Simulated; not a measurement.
# HO+ (singlet): one geometry, many settings at distance O1–H2 = 2.867 Å

What do other methods and options give for HO+ (singlet) at this geometry, and how long do they take?

Computed with an electronic-structure code, Gaussian basis. Level: the settings change from run to run.

14 further runs of the same task are left out: 1 for a mislabelled method, 3 for a known fault of the program, 8 that didn't finish, 2 set aside as unsound or not needed.

### Step 1. The geometry

The geometry derives from a PBE0/def2-TZVP stationary point (not a proven minimum). One bond is set to the value named and the two fragments are kept rigid.

2 atoms, charge 1, spin multiplicity 1.

Atoms are counted from 1 here; the program's logs count them from 0.

No contacts short enough for the rule that draws bonds.

### Step 2. CCSD on RHF/pcseg-2

Contents of in.yaml:

```yaml
crystal:
  periodic: [false, false, false]
  atoms:
    - {symbol: O, position_ang: [0.000000, 0.000000, 0.000000]}
    - {symbol: H, position_ang: [0.000000, 0.000000, 2.867000]}
basis:
  gaussian: {orbitals: pcseg-2}
total_charge: 1
magnetization: {spin_polarized: false}
hamiltonian: {pseudopotentials: {relativity: scalar}}
correlation: {method: ccsd, electrons: outside_noble_gas}
accuracy: high
```

The run is started by

```console
$ dft run in.yaml --threads 1 --pin off --events-out ev --progress --plain --max-ram 2393MiB
```

The log of the run (excerpt; [...] marks lines left out):

```text
Functional definition: HF
  name "HF"
  cite "Fock, Z. Phys. 61, 126 (1930) doi:10.1007/BF01340294"
  parent pbe
[...]
488 factors; integrals over basis functions are off by at most 2.4e-9 eV
[...]
mean field -2033.91454334 eV, -74.7449808309 hartree, gradient 4.5e-8 eV, S^2 0.000000; 8 other end points of the search recorded, 0 dependent functions left out; unrestricted orbitals would lower it
[...]
determinant -2033.91454334 eV, -74.7449808309 hartree, with singles and doubles -2039.19928170 eV, -74.9391913836 hartree
determinant -2033.39796607 eV, -74.7259969664 hartree, with singles and doubles -2038.75670340 eV, -74.9229269311 hartree
determinant -2033.91454334 eV, -74.7449808309 hartree, with singles and doubles -2039.21674416 eV, -74.9398331173 hartree
determinant -2033.39796607 eV, -74.7259969664 hartree, with singles and doubles -2038.72451623 eV, -74.9217440743 hartree
unrestricted determinant -2036.42533604 eV, -74.8372507609 hartree, S^2 1.0082
1 core orbitals not correlated: weight in the atoms' cores, before any rotation towards them, 1.000 or more for the frozen orbitals, at most 0.000 for the correlated occupied ones
reference -2033.91454334 eV, -74.7449808309 hartree; 3, 3 occupied and 40, 40 virtual orbitals, 488 factors
second order -4.39928357 eV of doubles, -0.00000000 eV of singles
cycle   1  -5.30220087 eV  change   -5.0e-8 eV  update   1.4e-6
[...]
cycle  24  -5.30220132 eV  change  -4.6e-10 eV  update  4.7e-10
Total energy: -2039.21674466 eV, -74.9398331356 hartree
Relativity: scalar
```

Run time: 3.8 s. Hardware: 1 thread of Intel Xeon at 2.50GHz, shared host.

From the report: correlation -5.3022 eV; T1 0.030; largest double amplitude 0.27.

### Step 3. BCCD on UHF/def2-SVP

Contents of in.yaml:

```yaml
crystal:
  periodic: [false, false, false]
  atoms:
    - {symbol: O, position_ang: [0.000000, 0.000000, 0.000000]}
    - {symbol: H, position_ang: [0.000000, 0.000000, 2.867000]}
basis:
  gaussian: {orbitals: def2-SVP}
total_charge: 1
magnetization: {spin_polarized: true, initial_magnetization: 0}
correlation: {method: bccd, electrons: outside_noble_gas}
```

Launched as before.

The log of the run (excerpt; [...] marks lines left out):

```text
Functional definition: HF
  name "HF"
  cite "Fock, Z. Phys. 61, 126 (1930) doi:10.1007/BF01340294"
  parent pbe
[...]
180 factors; integrals over basis functions are off by at most 1.5e-4 eV
[...]
mean field -2032.58158884 eV, -74.6959956565 hartree, gradient 3.1e-6 eV, S^2 1.927685; 29 other end points of the search recorded, 0 dependent functions left out
determinant -2032.58158884 eV, -74.6959956565 hartree, with singles and doubles -2036.32809337 eV, -74.8336771585 hartree
determinant -2032.52164213 eV, -74.6937926556 hartree, with singles and doubles -2036.16938008 eV, -74.8278445528 hartree
determinant -2032.44391002 eV, -74.6909360532 hartree, with singles and doubles -2035.53990061 eV, -74.8047116091 hartree
determinant -2032.40501391 eV, -74.6895066475 hartree, with singles and doubles -2036.04796024 eV, -74.8233824558 hartree
[...]
determinant -2029.71752492 eV, -74.5907432488 hartree, with singles and doubles -2033.17762991 eV, -74.7178997618 hartree
determinant -2029.53444896 eV, -74.5840153313 hartree, with singles and doubles -2033.79165397 eV, -74.7404647300 hartree
determinant -2029.50539935 eV, -74.5829477779 hartree, with singles and doubles -2036.26411453 eV, -74.8313259797 hartree
1 core orbitals not correlated: weight in the atoms' cores, before any rotation towards them, 1.000 or more for the frozen orbitals, at most 0.000 for the correlated occupied ones
reference -2032.52164213 eV, -74.6937926556 hartree; 3, 3 occupied and 15, 15 virtual orbitals, 180 factors
second order -2.81341507 eV of doubles, -0.00000000 eV of singles
cycle   1  -3.75472272 eV  change    8.5e-2 eV  update   4.7e-2
[...]
cycle  20  -3.88286986 eV  change   -3.3e-6 eV  update   9.3e-7
WARN: the results are in doubt because among natural orbitals the method converges to other amplitudes
Total energy: -2036.40451199 eV, -74.8364854911 hartree
In doubt: among natural orbitals the method converges to other amplitudes
```

Run time: 10 s. Hardware: 1 thread of Intel Xeon at 2.50GHz, shared host.

From the report: ⟨S²⟩ of the determinant 1.005 (pure singlet: 0.00); correlation -3.8829 eV; largest double amplitude 0.46. The determinant is far from a pure spin state, so its energy mixes those of several spin states (harmless only where they are near-degenerate, as at dissociation). Mind the lines of doubt at the end of the log.

### Step 4. FCI/6-31G*

Contents of in.yaml:

```yaml
crystal:
  periodic: [false, false, false]
  atoms:
    - {symbol: O, position_ang: [0.000000, 0.000000, 0.000000]}
    - {symbol: H, position_ang: [0.000000, 0.000000, 2.867000]}
basis:
  gaussian: {orbitals: "6-31G*"}
total_charge: 1
correlation: {method: fci, electrons: outside_noble_gas}
```

Same command.

The log of the run (excerpt; [...] marks lines left out):

```text
Functional definition: HF
  name "HF"
  cite "Fock, Z. Phys. 61, 126 (1930) doi:10.1007/BF01340294"
  parent pbe
[...]
226 factors; integrals over basis functions are off by at most 6.9e-8 eV
[...]
mean field -2031.79720572 eV, -74.6671701087 hartree, gradient 8.3e-6 eV, S^2 0.000000; 8 other end points of the search recorded, 0 dependent functions left out; unrestricted orbitals would lower it
[...]
determinant -2031.79720572 eV, -74.6671701087 hartree, with singles and doubles -2035.78571333 eV, -74.8137450598 hartree
determinant -2031.28000020 eV, -74.6481631561 hartree, with singles and doubles -2035.38374171 eV, -74.7989728751 hartree
determinant -2031.79720572 eV, -74.6671701087 hartree, with singles and doubles -2035.90322424 eV, -74.8180635062 hartree
determinant -2031.28000020 eV, -74.6481631561 hartree, with singles and doubles -2035.41130032 eV, -74.7999856354 hartree
unrestricted determinant -2034.26143686 eV, -74.7577289325 hartree, S^2 1.0067
1 core orbitals not correlated: weight in the atoms' cores, before any rotation towards them, 1.000 or more for the frozen orbitals, at most 0.000 for the correlated occupied ones
reference -2031.79720572 eV, -74.6671701087 hartree; 3, 3 occupied and 13, 13 virtual orbitals, 226 factors
state -2036.31679661 eV, -74.8332620104 hartree
Total energy: -2036.31679661 eV, -74.8332620104 hartree
```

Wall time 3.2 s (1 thread of Intel Xeon at 2.50GHz, shared host).

From the report: 78,212 determinants, symmetry A2.

### Step 5. CCSDT(Q)/B on UHF/6-31++G**

Contents of in.yaml:

```yaml
crystal:
  periodic: [false, false, false]
  atoms:
    - {symbol: O, position_ang: [0.000000, 0.000000, 0.000000]}
    - {symbol: H, position_ang: [0.000000, 0.000000, 2.867000]}
basis:
  gaussian: {orbitals: "6-31++G**", point_charges: [{charge: 0.50, position_ang: [2.993, 0.670, 0.177]}]}
total_charge: 1
magnetization: {spin_polarized: true, initial_magnetization: 0}
correlation: {method: ccsdt_q_b, electrons: outside_noble_gas}
scf: {lower_state_search: light}
```

Same command.

The log of the run (excerpt; [...] marks lines left out):

```text
Functional definition: HF
  name "HF"
  cite "Fock, Z. Phys. 61, 126 (1930) doi:10.1007/BF01340294"
  parent pbe
[...]
333 factors; integrals over basis functions are off by at most 1.9e-7 eV
[...]
mean field -2032.52608449 eV, -74.6939559092 hartree, gradient 8.9e-10 eV, S^2 1.006367; 18 other end points of the search recorded, 0 dependent functions left out
determinant -2032.52608449 eV, -74.6939559092 hartree, with singles and doubles -2035.98512329 eV, -74.8210732406 hartree
determinant -2032.31898167 eV, -74.6863450209 hartree, with singles and doubles -2035.69231513 eV, -74.8103127392 hartree
determinant -2031.95232505 eV, -74.6728706388 hartree, with singles and doubles -2034.87141388 eV, -74.7801451748 hartree
determinant -2029.66726785 eV, -74.5888963355 hartree, with singles and doubles -2033.83198571 eV, -74.7419468939 hartree
determinant -2032.52608449 eV, -74.6939559092 hartree, with singles and doubles -2036.21499538 eV, -74.8295208842 hartree
determinant -2032.31898167 eV, -74.6863450209 hartree, with singles and doubles -2035.83278014 eV, -74.8154747330 hartree
determinant -2030.17152011 eV, -74.6074272643 hartree, with singles and doubles -2034.19284819 eV, -74.7552083454 hartree
1 core orbitals not correlated: weight in the atoms' cores, before any rotation towards them, 1.000 or more for the frozen orbitals, at most 0.000 for the correlated occupied ones
reference -2032.52608449 eV, -74.6939559092 hartree; 3, 3 occupied and 21, 21 virtual orbitals, 333 factors
second order -2.71452828 eV of doubles, -0.00000000 eV of singles
cycle   1  -3.04621879 eV  change   -3.3e-1 eV  update   7.8e-2
[...]
cycle  73  -4.62978061 eV  change   -1.0e-7 eV  update   2.9e-7
perturbative correction -0.01434678 eV, -0.0005272346 hartree
WARN: the results are in doubt because among natural orbitals full CI differs from the method by +2.475 eV
Total energy: -2037.17021188 eV, -74.8646244430 hartree
In doubt: among natural orbitals full CI differs from the method by +2.475 eV
```

It took 20 s on 1 thread of Intel Xeon at 2.50GHz, shared host.

From the report: ⟨S²⟩ of the determinant 1.006 (pure singlet: 0.00); correlation -4.6441 eV; T1 0.147; largest double amplitude 0.80. The determinant is far from a pure spin state, so its energy mixes those of several spin states (harmless only where they are near-degenerate, as at dissociation). The program marks this result as in doubt; its last lines say why.

### Step 6. BCCD(T) on UHF/cc-pVTZ

Contents of in.yaml:

```yaml
crystal:
  periodic: [false, false, false]
  atoms:
    - {symbol: O, position_ang: [0.000000, 0.000000, 0.000000]}
    - {symbol: H, position_ang: [0.000000, 0.000000, 2.867000]}
basis:
  gaussian: {orbitals: cc-pVTZ}
total_charge: 1
magnetization: {spin_polarized: true, initial_magnetization: 0}
correlation: {method: bccd_t, electrons: all}
output: {forces: true}
```

The command is unchanged.

The log of the run (excerpt; [...] marks lines left out):

```text
Functional definition: HF
  name "HF"
  cite "Fock, Z. Phys. 61, 126 (1930) doi:10.1007/BF01340294"
  parent pbe
[...]
247 factors; integrals over basis functions are off by at most 2.1e-3 eV
[...]
mean field -2035.27797810 eV, -74.7950861342 hartree, gradient 8.4e-7 eV, S^2 1.940142; 23 other end points of the search recorded, 0 dependent functions left out
determinant -2035.27797810 eV, -74.7950861342 hartree, with singles and doubles -2039.85777359 eV, -74.9633905141 hartree
determinant -2035.14020065 eV, -74.7900229063 hartree, with singles and doubles -2039.23007535 eV, -74.9403230292 hartree
determinant -2035.08128183 eV, -74.7878576796 hartree, with singles and doubles -2040.05260321 eV, -74.9705503706 hartree
determinant -2035.00504303 eV, -74.7850559552 hartree, with singles and doubles -2039.99469095 eV, -74.9684221343 hartree
[...]
determinant -2035.00504303 eV, -74.7850559552 hartree, with singles and doubles -2040.16419586 eV, -74.9746513251 hartree
determinant -2034.75341925 eV, -74.7758089520 hartree, with singles and doubles -2039.66433837 eV, -74.9562819008 hartree
reference -2035.08128183 eV, -74.7878576796 hartree; 4, 4 occupied and 40, 40 virtual orbitals, 247 factors
second order -4.24264449 eV of doubles, -0.00000000 eV of singles
cycle   1  -5.05504674 eV  change    2.8e-2 eV  update   2.6e-2
[...]
cycle  23  -5.09273891 eV  change    3.0e-8 eV  update   9.1e-8
perturbative correction -0.46997585 eV, -0.0172712939 hartree
WARN: the results are in doubt because among natural orbitals the method converges to other amplitudes
[...]
Total energy: -2040.64399659 eV, -74.9922836765 hartree
Atom 0 at     0.000000     0.000000     0.000000 Å, force    -0.000000    -0.000000     1.113964 eV/Å
Atom 1 at     0.000000     0.000000     2.867000 Å, force     0.000000     0.000000    -1.113964 eV/Å
Dipole moment:    -0.000000    -0.000000     1.311806 e Å
In doubt: among natural orbitals the method converges to other amplitudes
```

Wall time 32 s (1 thread of Intel Xeon at 2.50GHz, shared host).

From the report: ⟨S²⟩ of the determinant 1.008 (pure singlet: 0.00); correlation -5.5627 eV; largest double amplitude 0.32. The determinant is far from a pure spin state, so its energy mixes those of several spin states (harmless only where they are near-degenerate, as at dissociation). Mind the lines of doubt at the end of the log.

### Step 7. All runs side by side

 † marks a result that the program doubts.

| level | correlated | functions | energy (eV) | time |
| --- | --- | --- | --- | --- |
| CCSD on RHF/pcseg-2 (relativity set) | outside noble gas | 44 | -2039.2167 | 3.8 s |
| BCCD on UHF/def2-SVP † | outside noble gas | 19 | -2036.4045 | 10 s |
| FCI/6-31G* | outside noble gas | 17 | -2036.3168 | 3.2 s |
| CCSDT(Q)/B on UHF/6-31++G** (beside a point charge) † | outside noble gas | 25 | -2037.1702 | 20 s |
| BCCD(T) on UHF/cc-pVTZ † | all | 44 | -2040.6440 | 32 s |

### Step 8. Summary of results

```
quantity                           value
    runs                               5
quickest               FCI/6-31G*, 3.2 s
 slowest  BCCD(T) on UHF/cc-pVTZ †, 32 s
```

Total energies in different bases, with other cores or another treatment of relativity can't be set against each other. BCCD(T) on UHF/cc-pVTZ † took 10 times as long as FCI/6-31G*; the jobs differ in more than the method.
